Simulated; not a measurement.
# AlBH5 (doublet): one geometry, many settings at distance Al1–H4 along a hydrogen transfer = 1.475 Å

Aim: run AlBH5 (doublet) at one geometry under a spread of methods and options, and see what each costs and gives.

The runs use an electronic-structure code, Gaussian basis; the settings change from run to run.

8 further runs of the same task are left out: 2 for a mislabelled method, 5 that didn't finish, 1 set aside as unsound or not needed.

## 1. What is computed

The geometry derives from fragments relaxed apart (PBE0/def2-TZVP) and kept rigid, so it is no stationary point. A hydrogen atom is moved between rigid fragments.

7 atoms, charge 0, spin multiplicity 2.

Atoms are counted from 1 here; the program's logs count them from 0.

Bond lengths: Al1–H2 1.586 Å, Al1–H3 1.586 Å, Al1–H4 1.475 Å, B5–H6 1.191 Å, B5–H7 1.191 Å. Angles: H2–Al1–H3 120.0°, H2–Al1–H4 120.0°, H3–Al1–H4 120.0°, H6–B5–H7 129.4°.

## 2. CCSD(T)/cc-pVDZ

in.yaml reads:

```yaml
crystal:
  periodic: [false, false, false]
  atoms:
    - {symbol: Al, position_ang: [-1.081767, 0.000000, 0.000000]}
    - {symbol: H, position_ang: [-1.874690, 1.373384, 0.000000]}
    - {symbol: H, position_ang: [-1.874690, -1.373384, 0.000000]}
    - {symbol: H, position_ang: [0.393233, 0.000000, 0.000000]}
    - {symbol: B, position_ang: [2.459233, 0.000000, 0.000000]}
    - {symbol: H, position_ang: [2.968307, 0.000000, 1.077008]}
    - {symbol: H, position_ang: [2.968307, 0.000000, -1.077008]}
basis:
  gaussian: {orbitals: cc-pVDZ}
magnetization: {spin_polarized: true, initial_magnetization: 1}
hamiltonian: {xc: {name: PBE0}}
correlation: {method: ccsd_t, electrons: outside_noble_gas}
scf: {lower_state_search: off}
output: {forces: true}
```

The run is started by

```
> dft run in.yaml --threads 1 --pin off --events-out ev --progress --plain --max-ram 2393MiB
```

What it wrote (excerpt; [...] marks lines left out):

```text
Functional definition: PBE0
  name "PBE0"
  cite "Adamo & Barone, J. Chem. Phys. 110, 6158 (1999) doi:10.1063/1.478522"
  cite "Perdew, Burke & Ernzerhof, Phys. Rev. Lett. 77, 3865 (1996) doi:10.1103/PhysRevLett.77.3865"
  parent pbe
[...]
527 factors; integrals over basis functions are off by at most 1.8e-3 eV
[...]
mean field -7345.43412179 eV, -269.9397250616 hartree, gradient 4.1e-6 eV, S^2 0.753127; 0 other end points of the search recorded, 0 dependent functions left out
6 core orbitals not correlated: weight in the atoms' cores, before any rotation towards them, 1.000 or more for the frozen orbitals, at most 0.000 for the correlated occupied ones
reference -7329.35455056 eV, -269.3488117183 hartree; 6, 5 occupied and 45, 46 virtual orbitals, 527 factors
second order -4.20091027 eV of doubles, -0.14717776 eV of singles
cycle   1  -5.18051474 eV  change   -8.3e-1 eV  update   6.2e-2
[...]
cycle  14  -5.47615964 eV  change    4.4e-8 eV  update   9.3e-8
perturbative correction -0.08370103 eV, -0.0030759559 hartree
[...]
Total energy: -7334.91441123 eV, -269.5531328292 hartree
Atom 0 at    -1.081767     0.000000     0.000000 Å, force    -2.264329     0.000000    -0.000000 eV/Å
Atom 1 at    -1.874690     1.373384     0.000000 Å, force    -0.115945     0.084769     0.000000 eV/Å
Atom 2 at    -1.874690    -1.373384     0.000000 Å, force    -0.115945    -0.084769    -0.000000 eV/Å
Atom 3 at     0.393233     0.000000     0.000000 Å, force     1.692472     0.000000     0.000000 eV/Å
Atom 4 at     2.459233     0.000000     0.000000 Å, force     0.127014     0.000000    -0.000000 eV/Å
Atom 5 at     2.968307     0.000000     1.077008 Å, force     0.338366    -0.000000     0.359799 eV/Å
Atom 6 at     2.968307     0.000000    -1.077008 Å, force     0.338366    -0.000000    -0.359799 eV/Å
Dipole moment:     0.084702    -0.000000    -0.000000 e Å
Checks for a lower state left out: starts, cluster_reference, orbital_swaps, neighbouring_geometries, increment
```

Wall time 8 s (1 thread of AMD EPYC 9R14, shared host); peak memory 0.25 GiB.

From the report: ⟨S²⟩ of the determinant 0.753 (pure doublet: 0.75); correlation -5.5599 eV; T1 0.016; largest double amplitude 0.04. The orbitals are Kohn-Sham ones, so correlation energy and T1 don't compare with those on Hartree-Fock orbitals.

## 3. BCCD(T) on UHF/cc-pVDZ

in.yaml: that of step 2 with these lines changed.

```diff
@@ -11,7 +11,4 @@
 basis:
-  gaussian: {orbitals: cc-pVDZ}
+  gaussian: {orbitals: cc-pVDZ, fitting: {mean_field: def2-universal-jkfit}}
 magnetization: {spin_polarized: true, initial_magnetization: 1}
-hamiltonian: {xc: {name: PBE0}}
-correlation: {method: ccsd_t, electrons: outside_noble_gas}
-scf: {lower_state_search: off}
-output: {forces: true}
+correlation: {method: bccd_t, electrons: valence}
```

Launched as before.

What it wrote (excerpt; [...] marks lines left out):

```text
Functional definition: HF
  name "HF"
  cite "Fock, Z. Phys. 61, 126 (1930) doi:10.1007/BF01340294"
  parent pbe
[...]
293 factors; integrals over basis functions are off by at most 4.0e-1 eV
[...]
mean field -7329.61996149 eV, -269.3585653898 hartree, gradient 8.6e-7 eV, S^2 0.757103; 7 other end points of the search recorded, 0 dependent functions left out
determinant -7329.61996149 eV, -269.3585653898 hartree, with singles and doubles -7334.88057547 eV, -269.5518893878 hartree
determinant -7329.27071738 eV, -269.3457309057 hartree, with singles and doubles -7334.59892777 eV, -269.5415390259 hartree
determinant -7326.88354275 eV, -269.2580038562 hartree, with singles and doubles -7332.47649307 eV, -269.4635409893 hartree
determinant -7329.61996149 eV, -269.3585653898 hartree, with singles and doubles -7334.88062352 eV, -269.5518911536 hartree
determinant -7329.27071738 eV, -269.3457309057 hartree, with singles and doubles -7334.59927121 eV, -269.5415516471 hartree
6 core orbitals not correlated: weight in the atoms' cores, before any rotation towards them, 1.000 or more for the frozen orbitals, at most 0.000 for the correlated occupied ones
reference -7329.61996149 eV, -269.3585653898 hartree; 6, 5 occupied and 45, 46 virtual orbitals, 293 factors
second order -4.03553597 eV of doubles, -0.00000000 eV of singles
cycle   1  -5.25899893 eV  change    1.7e-3 eV  update   1.7e-3
[...]
cycle   6  -5.25831927 eV  change    1.2e-6 eV  update   8.7e-6
perturbative correction -0.07934425 eV, -0.0029158473 hartree
Total energy: -7334.95762501 eV, -269.5547209063 hartree
```

It took 4.9 s on 1 thread of AMD EPYC 9R14, shared host.

From the report: ⟨S²⟩ of the determinant 0.757 (pure doublet: 0.75); correlation -5.3377 eV; largest double amplitude 0.04.

## 4. BCCD on UHF/def2-SVP

in.yaml: that of step 3 with these lines changed.

```diff
@@ -11,4 +11,5 @@
 basis:
-  gaussian: {orbitals: cc-pVDZ, fitting: {mean_field: def2-universal-jkfit}}
+  gaussian: {orbitals: def2-SVP, fitting: {mean_field: def2-universal-jkfit}}
 magnetization: {spin_polarized: true, initial_magnetization: 1}
-correlation: {method: bccd_t, electrons: valence}
+hamiltonian: {pseudopotentials: {relativity: none}}
+correlation: {method: bccd, electrons: valence}
```

Launched as before.

What it wrote (excerpt; [...] marks lines left out):

```text
Functional definition: HF
  name "HF"
  cite "Fock, Z. Phys. 61, 126 (1930) doi:10.1007/BF01340294"
  parent pbe
[...]
293 factors; integrals over basis functions are off by at most 4.1e-1 eV
[...]
mean field -7326.96846129 eV, -269.2611245547 hartree, gradient 8.6e-7 eV, S^2 0.757140; 7 other end points of the search recorded, 0 dependent functions left out
determinant -7326.96846129 eV, -269.2611245547 hartree, with singles and doubles -7332.14132515 eV, -269.4512237955 hartree
determinant -7326.66074473 eV, -269.2498161800 hartree, with singles and doubles -7331.89611339 eV, -269.4422124295 hartree
determinant -7324.18909875 eV, -269.1589848652 hartree, with singles and doubles -7329.65880491 eV, -269.3599928591 hartree
determinant -7326.96846129 eV, -269.2611245547 hartree, with singles and doubles -7332.14139093 eV, -269.4512262128 hartree
determinant -7326.66074473 eV, -269.2498161800 hartree, with singles and doubles -7331.89649204 eV, -269.4422263444 hartree
6 core orbitals not correlated: weight in the atoms' cores, before any rotation towards them, 1.000 or more for the frozen orbitals, at most 0.000 for the correlated occupied ones
reference -7326.96846129 eV, -269.2611245547 hartree; 6, 5 occupied and 45, 46 virtual orbitals, 293 factors
second order -4.00810281 eV of doubles, -0.00000000 eV of singles
cycle   1  -5.17148985 eV  change    1.4e-3 eV  update   1.8e-3
[...]
cycle   6  -5.17080433 eV  change   -1.4e-7 eV  update   8.3e-6
Total energy: -7332.13926561 eV, -269.4511481088 hartree
```

Run time: 3.5 s. Hardware: 1 thread of AMD EPYC 9R14, shared host.

From the report: ⟨S²⟩ of the determinant 0.757 (pure doublet: 0.75); correlation -5.1708 eV; largest double amplitude 0.04.

## 5. CCSDT(Q)/6-31G

in.yaml: that of step 4 with these lines changed.

```diff
@@ -11,5 +11,5 @@
 basis:
-  gaussian: {orbitals: def2-SVP, fitting: {mean_field: def2-universal-jkfit}}
-magnetization: {spin_polarized: true, initial_magnetization: 1}
-hamiltonian: {pseudopotentials: {relativity: none}}
-correlation: {method: bccd, electrons: valence}
+  gaussian: {orbitals: 6-31G}
+magnetization: {spin_polarized: false, initial_magnetization: 1}
+hamiltonian: {xc: {name: PBE}}
+correlation: {method: ccsdt_q, electrons: outside_noble_gas}
```

Same command.

What it wrote (excerpt; [...] marks lines left out):

```text
Functional definition: PBE
  name "PBE"
  cite "Perdew, Burke & Ernzerhof, Phys. Rev. Lett. 77, 3865 (1996) doi:10.1103/PhysRevLett.77.3865"
  parent pbe
[...]
720 factors; integrals over basis functions are off by at most 2.3e-7 eV
[...]
mean field -7343.29935924 eV, -269.8612739851 hartree, gradient 6.2e-6 eV, S^2 0.750000; 12 other end points of the search recorded, 0 dependent functions left out
[...]
6 core orbitals not correlated: weight in the atoms' cores, before any rotation towards them, 1.000 or more for the frozen orbitals, at most 0.000 for the correlated occupied ones
reference -7327.65005053 eV, -269.2861724973 hartree; 6, 5 occupied and 20, 21 virtual orbitals, 720 factors
second order -2.41185205 eV of doubles, -0.23680330 eV of singles
cycle   1  -3.20102583 eV  change   -5.6e-1 eV  update   6.0e-2
[...]
cycle  15  -3.51081887 eV  change   -7.6e-7 eV  update   4.1e-7
perturbative correction -0.00120201 eV, -0.0000441732 hartree
Total energy: -7331.16207141 eV, -269.4152368842 hartree
```

It took 12 s on 1 thread of AMD EPYC 9R14, shared host.

From the report: correlation -3.5120 eV; T1 0.023; largest double amplitude 0.05. The orbitals are Kohn-Sham ones, so correlation energy and T1 don't compare with those on Hartree-Fock orbitals.

## 6. All runs side by side

Where basis and cores are those of an earlier UCCSDT(Q)/cc-pVDZ run (-7334.9882 eV), and the state is the same kind, the miss against it is given.

```csv
level,correlated,functions,energy (eV),from UCCSDT(Q) (meV),time
CCSD(T)/cc-pVDZ (on PBE0 orbitals),outside noble gas,57,-7334.9144,73.8,8 s
BCCD(T) on UHF/cc-pVDZ,valence,57,-7334.9576,30.6,4.9 s
BCCD on UHF/def2-SVP,valence,57,-7332.1393,,3.5 s
CCSDT(Q)/6-31G (on PBE orbitals),outside noble gas,32,-7331.1621,,12 s
```

## 7. What came out

| quantity | value |
| --- | --- |
| runs | 4 |
| quickest | BCCD on UHF/def2-SVP, 3.5 s |
| slowest | CCSDT(Q)/6-31G (on PBE orbitals), 12 s |

Total energies in different bases, with other cores or another treatment of relativity can't be set against each other. CCSDT(Q)/6-31G (on PBE orbitals) took 3 times as long as BCCD on UHF/def2-SVP; the jobs differ in more than the method. Among the correlated runs with a miss given, it spans +31 to +74 meV. Cores frozen from Kohn-Sham orbitals shift the total energy.
